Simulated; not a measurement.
A calculation on zinc-blende HgS (metastable phase) returned lattice constant a 5.812 Å, bulk modulus 67.4 GPa, cohesive energy 2.61 eV/atom.

For reference: lattice constant a 5.841 Å (measured, 295 K, no zero-point or thermal correction; as tabulated in Cardona et al. (2009), arXiv:0908.2634).

**Question.** Which level of theory produced these numbers?
(A) HSE06
(B) LDA
(C) Hartree–Fock
(D) PBE0

**Answer.** B, LDA

The others give: Hartree–Fock 6.062 Å, 58.0 GPa, 0.82 eV/atom; PBE0 5.919 Å, 60.2 GPa, 1.77 eV/atom; HSE06 5.923 Å, 59.4 GPa, 1.77 eV/atom.

Unless a cell is named, each level is at its own relaxed cell (Hartree–Fock 27.85, HSE06 25.97, LDA 24.54, PBE0 25.92 Å³/atom).

Caveats: the Hartree–Fock cell is over a tenth larger in volume than the measured one, in the same zinc-blende phase, as Hartree–Fock leaves out electron correlation. The program's density-functional and Hartree–Fock values are scalar-relativistic unless marked +SOC, with PAW data made under PBE.
